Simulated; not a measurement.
**AlBH2 (triplet): the correlation ladder, cc-pVTZ**

How much of the correlation energy of AlBH2 (triplet) does each wave-function method recover here?

The runs use an electronic-structure code, Gaussian basis; cc-pVTZ, core rule «outside noble gas», up to 6 orbitals frozen.

Plan: UHF; CCSD(T) on ROHF; CCSD(T) on UHF; BCCD(T) on ROHF; CCSDT(Q) on ROHF; CCSDT(Q) on UHF; CASSCF and MRCISD+Q, 8 electrons in 10 orbitals; CASSCF and NEVPT4(SD), 8 electrons in 10 orbitals; CASSCF and NEVPT2, 8 electrons in 10 orbitals.

10 further runs of the same task are left out: 4 for a known fault of the program, 6 set aside as unsound or not needed. Runs told in other sessions of the task aren't counted.

### 1 What is computed

The geometry is a PBE0/def2-TZVP stationary point (not a proven minimum).

4 atoms, charge 0, spin multiplicity 3.

Atoms are counted from 1 here; the program's logs count them from 0.

Bond lengths: B1–Al2 1.909 Å, B1–H3 1.183 Å, Al2–H4 1.571 Å. Angles: Al2–B1–H3 180.0°, B1–Al2–H4 180.0°.

In the tables R marks a restricted open-shell determinant and U an unrestricted one; 'valence' is the active space of 8 electrons in 10 orbitals; energies count from the table's Hartree-Fock row.

### 2 UHF

Input file in.yaml:

```yaml
crystal:
  periodic: [false, false, false]
  atoms:
    - {symbol: B, position_ang: [0.000000, 0.000000, 1.051329]}
    - {symbol: Al, position_ang: [0.000000, 0.000000, -0.857484]}
    - {symbol: H, position_ang: [0.000000, 0.000000, 2.234417]}
    - {symbol: H, position_ang: [0.000000, 0.000000, -2.428262]}
basis:
  gaussian: {orbitals: cc-pVTZ}
magnetization: {spin_polarized: true, initial_magnetization: 2}
hamiltonian: {xc: hf}
output: {orbitals: {seedname: orbitals}}
```

The run is started by

```bash
$ dft run in.yaml --threads 1 --pin off --events-out ev --progress --plain --max-ram 2816MiB --backend cpu
```

The program printed:

```text
Functional definition: HF
  name "HF"
  cite "Fock, Z. Phys. 61, 126 (1930) doi:10.1007/BF01340294"
  parent pbe
  exchange = exact_x
  correlation = 0
715 factors; their error is unknown
mean field evaluation 1: about -7282.2680 eV, gradient 1.0e1 eV
mean field evaluation 2: about -7283.3326 eV, gradient 3.5e0 eV
mean field evaluation 4: about -7283.4935 eV, gradient 3.5e-1 eV
mean field evaluation 8: about -7283.5932 eV, gradient 2.0e-1 eV
mean field -7283.59350694 eV, -267.6671243830 hartree, gradient 1.3e-5 eV, S^2 2.015495; 0 other end points of the search recorded, 0 dependent functions left out
reference -7283.59350694 eV, -267.6671243830 hartree; 11, 9 occupied and 81, 83 virtual orbitals, 715 factors
Total energy: -7283.59350694 eV, -267.6671243830 hartree
```

Wall time 0.52 s (1 thread of AMD EPYC 7R13, shared host).

From the report: ⟨S²⟩ of the determinant 2.015 (pure triplet: 2.00).

### 3 CCSD(T) on ROHF

in.yaml, as its differences from that of step 2:

```diff
@@ -9,4 +9,4 @@
   gaussian: {orbitals: cc-pVTZ}
-magnetization: {spin_polarized: true, initial_magnetization: 2}
-hamiltonian: {xc: hf}
-output: {orbitals: {seedname: orbitals}}
+magnetization: {spin_polarized: false, initial_magnetization: 2}
+correlation: {method: ccsd_t, electrons: outside_noble_gas}
+output: {forces: true}
```

The run is started by

```bash
$ dft run in.yaml --threads 2 --pin off --events-out ev --progress --plain --max-ram 16896MiB --backend cuda --devices 0, --max-vram 18GiB
```

The program printed:

```text
Functional definition: HF
  name "HF"
  cite "Fock, Z. Phys. 61, 126 (1930) doi:10.1007/BF01340294"
  parent pbe
  exchange = exact_x
  correlation = 0
542 factors; integrals over basis functions are off by at most 1.9e-3 eV
mean field evaluation 1: about -7282.4344 eV, gradient 1.3e1 eV
mean field evaluation 2: about -7282.4377 eV, gradient 1.3e1 eV
mean field evaluation 4: about -7283.4722 eV, gradient 2.1e0 eV
mean field evaluation 8: about -7283.4969 eV, gradient 3.2e-4 eV
mean field evaluation 16: about -7283.4965 eV, gradient 2.5e-1 eV
mean field evaluation 32: about -7280.4637 eV, gradient 9.1e-2 eV
mean field evaluation 64: about -7280.4638 eV, gradient 6.8e-2 eV
mean field -7283.49685905 eV, -267.6635726388 hartree, gradient 2.2e-6 eV, S^2 2.000000; 2 other end points of the search recorded, 0 dependent functions left out
determinant -7283.49685905 eV, -267.6635726388 hartree, with singles and doubles -7288.41619709 eV, -267.8443549771 hartree
determinant -7280.66271944 eV, -267.5594199291 hartree, with singles and doubles -7285.45196178 eV, -267.7354213386 hartree
determinant -7280.46391439 eV, -267.5521139780 hartree, with singles and doubles -7285.36008222 eV, -267.7320448273 hartree
6 core orbitals not correlated: weight in the atoms' cores, before any rotation towards them, 1.000 or more for the frozen orbitals, at most 0.000 for the correlated occupied ones
reference -7283.49685905 eV, -267.6635726388 hartree; 5, 3 occupied and 81, 83 virtual orbitals, 542 factors
second order -3.98853686 eV of doubles, -0.04843329 eV of singles
cycle   1  -4.78542836 eV  change   -3.4e-1 eV  update   2.1e-2
cycle   2  -4.79522877 eV  change   -9.8e-3 eV  update   4.7e-3
cycle   3  -4.79666170 eV  change   -1.4e-3 eV  update   1.7e-3
cycle   4  -4.79734475 eV  change   -6.8e-4 eV  update   5.9e-4
cycle   5  -4.79739944 eV  change   -5.5e-5 eV  update   2.8e-4
cycle   6  -4.79739646 eV  change    3.0e-6 eV  update   1.4e-4
cycle   7  -4.79741340 eV  change   -1.7e-5 eV  update   6.2e-5
cycle   8  -4.79740846 eV  change    4.9e-6 eV  update   2.3e-5
cycle   9  -4.79739919 eV  change    9.3e-6 eV  update   8.8e-6
cycle  10  -4.79739694 eV  change    2.2e-6 eV  update   3.7e-6
cycle  11  -4.79739709 eV  change   -1.5e-7 eV  update   1.5e-6
cycle  12  -4.79739728 eV  change   -1.9e-7 eV  update   5.8e-7
perturbative correction -0.19128702 eV, -0.0070296681 hartree
the calculation of the forces begins
Total energy: -7288.48554335 eV, -267.8469034051 hartree
Atom 0 at     0.000000     0.000000     1.051329 Å, force     0.000000    -0.000000     0.227022 eV/Å
Atom 1 at     0.000000     0.000000    -0.857484 Å, force    -0.000000    -0.000000    -0.174204 eV/Å
Atom 2 at     0.000000     0.000000     2.234417 Å, force     0.000000     0.000000    -0.041829 eV/Å
Atom 3 at     0.000000     0.000000    -2.428262 Å, force     0.000000     0.000000    -0.010990 eV/Å
Dipole moment:     0.000000    -0.000000    -0.353409 e Å
```

It took 8 s on 1 × H100 (card shared with other runs) with 2 threads of AMD EPYC 7R13, shared host; peak host memory 0.93 GiB.

From the report: correlation -4.9887 eV; T1 0.020; largest double amplitude 0.07.

### 4 CCSD(T) on UHF

in.yaml, as its differences from that of step 3:

```diff
@@ -9,3 +9,3 @@
   gaussian: {orbitals: cc-pVTZ}
-magnetization: {spin_polarized: false, initial_magnetization: 2}
+magnetization: {spin_polarized: true, initial_magnetization: 2}
 correlation: {method: ccsd_t, electrons: outside_noble_gas}
```

The command is unchanged.

The program printed:

```text
Functional definition: HF
  name "HF"
  cite "Fock, Z. Phys. 61, 126 (1930) doi:10.1007/BF01340294"
  parent pbe
  exchange = exact_x
  correlation = 0
542 factors; integrals over basis functions are off by at most 1.9e-3 eV
mean field evaluation 1: about -7282.3606 eV, gradient 1.0e1 eV
mean field evaluation 2: about -7282.3648 eV, gradient 1.0e1 eV
mean field evaluation 4: about -7283.5650 eV, gradient 1.4e0 eV
mean field evaluation 8: about -7283.5937 eV, gradient 3.1e-3 eV
mean field evaluation 16: about -7283.5875 eV, gradient 1.8e-1 eV
mean field evaluation 32: about -7280.8802 eV, gradient 3.0e-4 eV
mean field evaluation 64: about -7280.8780 eV, gradient 2.8e-1 eV
mean field -7283.59366896 eV, -267.6671303371 hartree, gradient 2.7e-6 eV, S^2 2.015495; 2 other end points of the search recorded, 0 dependent functions left out
determinant -7283.59366896 eV, -267.6671303371 hartree, with singles and doubles -7288.41129246 eV, -267.8441747353 hartree
determinant -7280.88017126 eV, -267.5674111360 hartree, with singles and doubles -7285.44200728 eV, -267.7350555175 hartree
determinant -7280.60075028 eV, -267.5571426044 hartree, with singles and doubles -7285.36242396 eV, -267.7321308845 hartree
6 core orbitals not correlated: weight in the atoms' cores, before any rotation towards them, 1.000 or more for the frozen orbitals, at most 0.000 for the correlated occupied ones
reference -7283.59366896 eV, -267.6671303371 hartree; 5, 3 occupied and 81, 83 virtual orbitals, 542 factors
second order -3.92342778 eV of doubles, -0.00000000 eV of singles
cycle   1  -4.68999684 eV  change   -3.6e-1 eV  update   2.1e-2
cycle   2  -4.70043773 eV  change   -1.0e-2 eV  update   5.2e-3
cycle   3  -4.70236985 eV  change   -1.9e-3 eV  update   1.9e-3
cycle   4  -4.70325893 eV  change   -8.9e-4 eV  update   6.2e-4
cycle   5  -4.70335406 eV  change   -9.5e-5 eV  update   2.8e-4
cycle   6  -4.70336742 eV  change   -1.3e-5 eV  update   1.3e-4
cycle   7  -4.70338286 eV  change   -1.5e-5 eV  update   6.2e-5
cycle   8  -4.70337404 eV  change    8.8e-6 eV  update   2.5e-5
cycle   9  -4.70336399 eV  change    1.0e-5 eV  update   9.4e-6
cycle  10  -4.70336176 eV  change    2.2e-6 eV  update   3.7e-6
cycle  11  -4.70336182 eV  change   -5.6e-8 eV  update   1.4e-6
cycle  12  -4.70336195 eV  change   -1.3e-7 eV  update   5.7e-7
perturbative correction -0.18828299 eV, -0.0069192723 hartree
the calculation of the forces begins
Total energy: -7288.48531390 eV, -267.8468949730 hartree
Atom 0 at     0.000000     0.000000     1.051329 Å, force     0.000000    -0.000000     0.226039 eV/Å
Atom 1 at     0.000000     0.000000    -0.857484 Å, force    -0.000000     0.000000    -0.172597 eV/Å
Atom 2 at     0.000000     0.000000     2.234417 Å, force     0.000000     0.000000    -0.041900 eV/Å
Atom 3 at     0.000000     0.000000    -2.428262 Å, force     0.000000    -0.000000    -0.011542 eV/Å
Dipole moment:     0.000000     0.000000    -0.353849 e Å
```

Run time: 4.3 s. Hardware: 1 × H100 (card shared with other runs) with 2 threads of AMD EPYC 7R13, shared host; peak host memory 0.93 GiB.

From the report: ⟨S²⟩ of the determinant 2.015 (pure triplet: 2.00); correlation -4.8916 eV; T1 0.017; largest double amplitude 0.07.

### 5 BCCD(T) on ROHF

in.yaml, as its differences from that of step 4:

```diff
@@ -9,4 +9,3 @@
   gaussian: {orbitals: cc-pVTZ}
-magnetization: {spin_polarized: true, initial_magnetization: 2}
-correlation: {method: ccsd_t, electrons: outside_noble_gas}
-output: {forces: true}
+magnetization: {spin_polarized: false, initial_magnetization: 2}
+correlation: {method: bccd_t, electrons: outside_noble_gas}
```

The command is unchanged.

The program printed:

```text
Functional definition: HF
  name "HF"
  cite "Fock, Z. Phys. 61, 126 (1930) doi:10.1007/BF01340294"
  parent pbe
  exchange = exact_x
  correlation = 0
542 factors; integrals over basis functions are off by at most 1.9e-3 eV
mean field evaluation 1: about -7282.4344 eV, gradient 1.3e1 eV
mean field evaluation 2: about -7282.4377 eV, gradient 1.3e1 eV
mean field evaluation 4: about -7283.4722 eV, gradient 2.1e0 eV
mean field evaluation 8: about -7283.4969 eV, gradient 3.2e-4 eV
mean field evaluation 16: about -7283.4965 eV, gradient 2.5e-1 eV
mean field evaluation 32: about -7280.4637 eV, gradient 9.1e-2 eV
mean field evaluation 64: about -7280.4638 eV, gradient 6.8e-2 eV
mean field -7283.49685905 eV, -267.6635726388 hartree, gradient 2.2e-6 eV, S^2 2.000000; 2 other end points of the search recorded, 0 dependent functions left out
determinant -7283.49685905 eV, -267.6635726388 hartree, with singles and doubles -7288.41619709 eV, -267.8443549771 hartree
determinant -7280.66271944 eV, -267.5594199291 hartree, with singles and doubles -7285.45196178 eV, -267.7354213386 hartree
determinant -7280.46391439 eV, -267.5521139780 hartree, with singles and doubles -7285.36008222 eV, -267.7320448273 hartree
6 core orbitals not correlated: weight in the atoms' cores, before any rotation towards them, 1.000 or more for the frozen orbitals, at most 0.000 for the correlated occupied ones
reference -7283.49685905 eV, -267.6635726388 hartree; 5, 3 occupied and 81, 83 virtual orbitals, 542 factors
second order -3.98853686 eV of doubles, -0.04843329 eV of singles
cycle   1  -4.78360455 eV  change   -3.4e-1 eV  update   2.1e-2
cycle   2  -4.79213255 eV  change   -8.5e-3 eV  update   4.9e-3
cycle   3  -4.79208330 eV  change    4.9e-5 eV  update   1.9e-3
cycle   4  -4.79240213 eV  change   -3.2e-4 eV  update   6.7e-4
cycle   5  -4.79227991 eV  change    1.2e-4 eV  update   3.2e-4
cycle   6  -4.79222549 eV  change    5.4e-5 eV  update   1.7e-4
cycle   7  -4.79225729 eV  change   -3.2e-5 eV  update   8.8e-5
cycle   8  -4.79226264 eV  change   -5.4e-6 eV  update   3.8e-5
cycle   9  -4.79225622 eV  change    6.4e-6 eV  update   1.6e-5
cycle  10  -4.79225617 eV  change    5.0e-8 eV  update   6.8e-6
perturbative correction -0.19626338 eV, -0.0072125461 hartree
Total energy: -7288.48537861 eV, -267.8468973510 hartree
```

Wall time 3 s (1 × H100 (card shared with other runs) with 2 threads of AMD EPYC 7R13, shared host); peak host memory 0.84 GiB.

From the report: correlation -4.9885 eV; largest double amplitude 0.07.

### 6 CCSDT(Q) on ROHF

in.yaml, as its differences from that of step 5:

```diff
@@ -10,2 +10,2 @@
 magnetization: {spin_polarized: false, initial_magnetization: 2}
-correlation: {method: bccd_t, electrons: outside_noble_gas}
+correlation: {method: ccsdt_q, electrons: outside_noble_gas}
```

The command is unchanged.

The program printed:

```text
Functional definition: HF
  name "HF"
  cite "Fock, Z. Phys. 61, 126 (1930) doi:10.1007/BF01340294"
  parent pbe
  exchange = exact_x
  correlation = 0
1077 factors; integrals over basis functions are off by at most 1.9e-7 eV
mean field evaluation 1: about -7282.4341 eV, gradient 1.3e1 eV
mean field evaluation 2: about -7282.4377 eV, gradient 1.3e1 eV
mean field evaluation 4: about -7283.4721 eV, gradient 2.1e0 eV
mean field evaluation 8: about -7283.4969 eV, gradient 3.2e-4 eV
mean field evaluation 16: about -7283.4965 eV, gradient 2.5e-1 eV
mean field evaluation 32: about -7280.4637 eV, gradient 9.1e-2 eV
mean field evaluation 64: about -7280.4660 eV, gradient 2.0e-1 eV
mean field -7283.49686608 eV, -267.6635728970 hartree, gradient 2.1e-6 eV, S^2 2.000000; 2 other end points of the search recorded, 0 dependent functions left out
determinant -7283.49686608 eV, -267.6635728970 hartree, with singles and doubles -7288.41621243 eV, -267.8443555409 hartree
determinant -7280.66273113 eV, -267.5594203587 hartree, with singles and doubles -7285.45198102 eV, -267.7354220457 hartree
determinant -7280.46392043 eV, -267.5521142001 hartree, with singles and doubles -7285.36010004 eV, -267.7320454821 hartree
6 core orbitals not correlated: weight in the atoms' cores, before any rotation towards them, 1.000 or more for the frozen orbitals, at most 0.000 for the correlated occupied ones
reference -7283.49686608 eV, -267.6635728970 hartree; 5, 3 occupied and 81, 83 virtual orbitals, 1077 factors
second order -3.98854709 eV of doubles, -0.04843322 eV of singles
cycle   1  -4.57548640 eV  change   -5.4e-1 eV  update   7.4e-2
cycle   2  -4.95521732 eV  change   -3.8e-1 eV  update   3.5e-2
cycle   3  -5.02369297 eV  change   -6.8e-2 eV  update   1.6e-2
cycle   4  -5.01945168 eV  change    4.2e-3 eV  update   6.6e-3
cycle   5  -5.02388266 eV  change   -4.4e-3 eV  update   2.8e-3
cycle   6  -5.02503063 eV  change   -1.1e-3 eV  update   1.1e-3
cycle   7  -5.02441181 eV  change    6.2e-4 eV  update   5.4e-4
cycle   8  -5.02453977 eV  change   -1.3e-4 eV  update   2.7e-4
cycle   9  -5.02489422 eV  change   -3.5e-4 eV  update   1.2e-4
cycle  10  -5.02477101 eV  change    1.2e-4 eV  update   5.7e-5
cycle  11  -5.02477074 eV  change    2.7e-7 eV  update   3.1e-5
cycle  12  -5.02476446 eV  change    6.3e-6 eV  update   1.4e-5
cycle  13  -5.02477546 eV  change   -1.1e-5 eV  update   7.2e-6
cycle  14  -5.02478276 eV  change   -7.3e-6 eV  update   3.1e-6
cycle  15  -5.02478476 eV  change   -2.0e-6 eV  update   1.5e-6
cycle  16  -5.02478416 eV  change    6.1e-7 eV  update   7.4e-7
perturbative correction -0.01031463 eV, -0.0003790558 hartree
Total energy: -7288.53196487 eV, -267.8486093645 hartree
```

Wall time 9 s (1 × H100 (card shared with other runs) with 2 threads of AMD EPYC 7R13, shared host); peak host memory 0.97 GiB.

From the report: correlation -5.0351 eV; T1 0.021; largest double amplitude 0.09.

### 7 CCSDT(Q) on UHF

in.yaml, as its differences from that of step 6:

```diff
@@ -9,3 +9,3 @@
   gaussian: {orbitals: cc-pVTZ}
-magnetization: {spin_polarized: false, initial_magnetization: 2}
+magnetization: {spin_polarized: true, initial_magnetization: 2}
 correlation: {method: ccsdt_q, electrons: outside_noble_gas}
```

Launched as before.

The program printed:

```text
Functional definition: HF
  name "HF"
  cite "Fock, Z. Phys. 61, 126 (1930) doi:10.1007/BF01340294"
  parent pbe
  exchange = exact_x
  correlation = 0
1077 factors; integrals over basis functions are off by at most 1.9e-7 eV
mean field evaluation 1: about -7282.3603 eV, gradient 1.0e1 eV
mean field evaluation 2: about -7282.3648 eV, gradient 1.0e1 eV
mean field evaluation 4: about -7283.5650 eV, gradient 1.4e0 eV
mean field evaluation 8: about -7283.5937 eV, gradient 3.1e-3 eV
mean field evaluation 16: about -7283.5870 eV, gradient 1.8e-1 eV
mean field evaluation 32: about -7280.5133 eV, gradient 1.4e0 eV
mean field evaluation 64: about -7280.8802 eV, gradient 1.5e-2 eV
mean field -7283.59367588 eV, -267.6671305913 hartree, gradient 3.5e-6 eV, S^2 2.015495; 2 other end points of the search recorded, 0 dependent functions left out
determinant -7283.59367588 eV, -267.6671305913 hartree, with singles and doubles -7288.41130774 eV, -267.8441752969 hartree
determinant -7280.88018209 eV, -267.5674115338 hartree, with singles and doubles -7285.44202929 eV, -267.7350563265 hartree
determinant -7280.60075633 eV, -267.5571428267 hartree, with singles and doubles -7285.36244152 eV, -267.7321315298 hartree
6 core orbitals not correlated: weight in the atoms' cores, before any rotation towards them, 1.000 or more for the frozen orbitals, at most 0.000 for the correlated occupied ones
reference -7283.59367588 eV, -267.6671305913 hartree; 5, 3 occupied and 81, 83 virtual orbitals, 1077 factors
second order -3.92343785 eV of doubles, -0.00000000 eV of singles
cycle   1  -4.46785887 eV  change   -5.4e-1 eV  update   7.5e-2
cycle   2  -4.85961229 eV  change   -3.9e-1 eV  update   3.6e-2
cycle   3  -4.92811095 eV  change   -6.8e-2 eV  update   1.6e-2
cycle   4  -4.92335351 eV  change    4.8e-3 eV  update   6.7e-3
cycle   5  -4.92784560 eV  change   -4.5e-3 eV  update   2.8e-3
cycle   6  -4.92894969 eV  change   -1.1e-3 eV  update   1.2e-3
cycle   7  -4.92840382 eV  change    5.5e-4 eV  update   5.4e-4
cycle   8  -4.92854448 eV  change   -1.4e-4 eV  update   2.7e-4
cycle   9  -4.92884076 eV  change   -3.0e-4 eV  update   1.2e-4
cycle  10  -4.92872046 eV  change    1.2e-4 eV  update   5.7e-5
cycle  11  -4.92872116 eV  change   -7.0e-7 eV  update   3.1e-5
cycle  12  -4.92871800 eV  change    3.2e-6 eV  update   1.4e-5
cycle  13  -4.92873043 eV  change   -1.2e-5 eV  update   7.4e-6
cycle  14  -4.92873843 eV  change   -8.0e-6 eV  update   3.3e-6
cycle  15  -4.92874039 eV  change   -2.0e-6 eV  update   1.6e-6
cycle  16  -4.92873979 eV  change    6.0e-7 eV  update   8.1e-7
perturbative correction -0.01054366 eV, -0.0003874725 hartree
Total energy: -7288.53295933 eV, -267.8486459103 hartree
```

Wall time 8 s (1 × H100 (card shared with other runs) with 2 threads of AMD EPYC 7R13, shared host); peak host memory 0.94 GiB.

From the report: ⟨S²⟩ of the determinant 2.015 (pure triplet: 2.00); correlation -4.9393 eV; T1 0.019; largest double amplitude 0.09.

### 8 CASSCF and MRCISD+Q, 8 electrons in 10 orbitals

in.yaml, as its differences from that of step 7:

```diff
@@ -9,3 +9,3 @@
   gaussian: {orbitals: cc-pVTZ}
-magnetization: {spin_polarized: true, initial_magnetization: 2}
-correlation: {method: ccsdt_q, electrons: outside_noble_gas}
+magnetization: {spin_polarized: false, initial_magnetization: 2}
+correlation: {method: fic_mrcisd_q, electrons: outside_noble_gas, active_space: {window: {electrons: 8, orbitals: 10}, shells: [{species: Al, l: s, shell: 3}, {species: Al, l: p, shell: 3}, {species: B, l: s, shell: 2}, {species: B, l: p, shell: 2}, {species: H, l: s, shell: 1}]}}
```

Same command.

The program printed:

```text
Functional definition: HF
  name "HF"
  cite "Fock, Z. Phys. 61, 126 (1930) doi:10.1007/BF01340294"
  parent pbe
  exchange = exact_x
  correlation = 0
1077 factors; integrals over basis functions are off by at most 1.9e-7 eV
mean field evaluation 1: about -7282.4341 eV, gradient 1.3e1 eV
mean field evaluation 2: about -7282.4377 eV, gradient 1.3e1 eV
mean field evaluation 4: about -7283.4721 eV, gradient 2.1e0 eV
mean field evaluation 8: about -7283.4969 eV, gradient 3.2e-4 eV
mean field -7283.49686608 eV, -267.6635728970 hartree, gradient 2.1e-6 eV, S^2 2.000000; 0 other end points of the search recorded, 0 dependent functions left out
reference -7283.49686608 eV, -267.6635728970 hartree; 11, 9 occupied and 81, 83 virtual orbitals, 1077 factors
state -7285.44748951 eV, -267.7352569860 hartree
contracted CI cycle   1: correlation 0.00000000 eV, 0.0000000000 hartree, residual 1.41e1 eV
contracted CI cycle   2: correlation -2.75968926 eV, -0.1014167098 hartree, residual 2.95e0 eV
contracted CI cycle   3: correlation -2.88172937 eV, -0.1059016009 hartree, residual 7.29e-1 eV
contracted CI cycle   4: correlation -2.88852245 eV, -0.1061512421 hartree, residual 1.76e-1 eV
contracted CI cycle   5: correlation -2.88891042 eV, -0.1061654997 hartree, residual 4.49e-2 eV
contracted CI cycle   6: correlation -2.88893527 eV, -0.1061664130 hartree, residual 1.12e-2 eV
contracted CI cycle   7: correlation -2.88893679 eV, -0.1061664688 hartree, residual 2.73e-3 eV
contracted CI cycle   8: correlation -2.88893688 eV, -0.1061664721 hartree, residual 6.93e-4 eV
state -7285.44748951 eV, -267.7352569860 hartree; corrected -7288.51315458 eV, -267.8479180993 hartree
Total energy: -7288.51315458 eV, -267.8479180993 hartree
Checks for a lower state left out: starts, orbital_swaps
```

Wall time 6.5 s (1 × H100 (card shared with other runs) with 2 threads of AMD EPYC 7R13, shared host); peak host memory 0.93 GiB.

From the report: 10,928 determinants; active occupations 1.97, 1.97, 1.95, 0.98, 0.98, 0.05, 0.02, 0.02, 0.02, 0.01.

[end of part 1 of 2]
